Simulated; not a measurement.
With DFT-r²SCAN with PAW potentials, CeN in the rock salt structure (Fm-3m) relaxes to a = 5.081 Å. Ce has 6 nearest neighbours from 2.54 Å (octahedral); N has 6 nearest neighbours from 2.54 Å (octahedral). Against the elements it lies at -1.69 eV/atom, with no fitted shifts.

Electronic character: metallic (no gap). The magnetic state found is ferromagnetic. The net moment is 0.35 μB per atom.

Bader charges are Ce +1.76, N -1.76 e.

Measured, for comparison: ΔH_f (eV/atom) -1.69 [room temperature; 298 K; as given in Amanda Wang, Ryan Kingsbury, Matthew McDermott et al., Scientific Reports (2021), doi:10.1038/s41598-021-94550-5] against -1.69. The calculation is for a static lattice.

The workflow started from a Materials Project entry (that database holds measured and hypothetical structures alike); the Crystallography Open Database files this formula in space group No. 225, but the cells were not matched. Whether it is the stable phase at ambient conditions was not checked. The cell was relaxed with r²SCAN under the symmetry of its start; its stability against distortions is not shown here. The final state is ferromagnetic, chosen from 3 collinear starts compared on coarse meshes (ties went to the first, and starts can fall back to one state), not a proven ground state. Caveat: open 4f shells can settle in a state that is not the lowest. Other orbital occupations within this spin state were not tried. No Hubbard U is applied. The references are the lowest solids computed at this level, not always the standard phases (solids in place of the gases). Scalar-relativistic: spin–orbit coupling is off unless named, which matters more the heavier the elements.

Potentials: the later of the program's two PAW sets.
